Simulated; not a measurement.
In DFT-r²SCAN with PAW potentials, AlRu in the CsCl type structure (Pm-3m) relaxes to a = 2.983 Å. Its formation energy from the elements is -0.71 eV/atom, with no fitted shifts.

Electronic character: metallic (no gap). Gap from r²SCAN with spin–orbit coupling: none (metallic).

An equation-of-state fit gives a bulk modulus of 220 GPa. Bader charges are Al +2.07, Ru -2.07 e.

Measured, for comparison: ΔH_f (eV/atom) -0.64 [room temperature; 298 K; as given in Amanda Wang, Ryan Kingsbury, Matthew McDermott et al., Scientific Reports (2021), doi:10.1038/s41598-021-94550-5] against -0.71. The calculation is for a static lattice.

The r²SCAN relaxation kept the symmetry of its start. No spin polarisation was allowed. The references are the lowest solids computed at this level, not always the standard phases. Spin–orbit coupling is left out wherever it is not named.

Potentials: the later of the program's two PAW sets.
